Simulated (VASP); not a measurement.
Bulk modulus of bcc metals: measurement against PBEsol

Computed values from VASP (plane waves, PAW); cells keep the symmetry of their structure type. Static lattice, from a third-order Birch-Murnaghan fit over five volumes at each level.

Here x stands for PBEsol B0 and y for measured B0.

| solid | PBEsol B0 (GPa) | measured B0 (GPa) | cut-off (eV) | basis of the measured value |
|---|---|---|---|---|
| K | 3.7 | ? | 520 | 0 K, zero-point corrected |
| Na | 7.9 | 7.9 | 520 | 0 K, zero-point corrected |
| Li | 13.6 | 13.8 | 520 | 0 K, zero-point corrected |
| Nb | 185.4 | 173.2 | 520 | 0 K, zero-point corrected |
| Ta | 204.0 | 198.0 | 520 | 0 K, zero-point corrected |
| Mo | 281.7 | 264.7 | 520 | 0 K, zero-point corrected |
| W | 326.2 | 312.3 | 520 | 0 K, zero-point corrected |

The 6 complete rows are fitted with a straight line, y against x. With u = x - 170, the rows have u = -162.10, -156.40, 15.40, 34.00, 111.70, 156.20. Means: u -0.20000, y 161.65. About the means, the sum of products is 84503 and the sum of squares of u is 89006; the slope is their ratio. Least squares gives y = 161.84 + 0.94941·u. Residuals (row less fit): -0.04, 0.45, -3.26, 3.88, -3.19, 2.16; standard error 3.19 (degrees of freedom: 4). The slope is 0.949 with a standard error of 0.011. Before the fit, PBEsol less measured has mean 8.15, mean absolute 8.22 and median absolute 9.10 GPa over these 6 rows.

**Question.** Predict the withheld y at x = 3.7 from the fit, and compare with measurement.

**Answer.** u = -166.30, so y = 161.84 + 0.94941 × (-166.30) = 3.95 GPa. The measured value is 3.8 GPa, 0.15 GPa below the prediction (0.0 % of the range of y in the table). The row lies outside the fitted rows, so this is an extrapolation. From the scatter of the fitted rows alone, a prediction at this place has a standard error of 3.88 GPa, so the miss is 0.0 times that.

Plain PBEsol misses this row by -0.1 GPa. The rows are a random draw of 7 from the 8 solids that have both values on this basis (zero-point corrected by the source), of 9 computed in this series. Not drawn: V to Ni and open 4f shells, rows kept for tests, unfit runs, cells that left their space group, values derived or compiled from fits, values whose temperature is given only as extrapolated, encyclopaedia, home-page and unnamed sources, sources from 2025 on. Measured values as quoted by these papers, many of them computational: K H. Levämäki et al., Physical Review B (2014), arXiv:1402.3671; Na Daniel Mejia-Rodriguez et al., Physical Review B (2018), arXiv:1807.09216; Li H. Levämäki et al., Physical Review B (2014), arXiv:1402.3671; Nb Daniel Mejia-Rodriguez et al., Physical Review B (2018), arXiv:1807.09216; Ta H. Levämäki et al., Physical Review B (2014), arXiv:1402.3671; Mo Vázquez-Parga, Fernández-Martínez, Viñes, J. Chem. Theory Comput. (2023), doi:10.1021/acs.jctc.3c00612, Supporting …; W Vázquez-Parga, Fernández-Martínez, Viñes, J. Chem. Theory Comput. (2023), doi:10.1021/acs.jctc.3c00612, Supporting ….
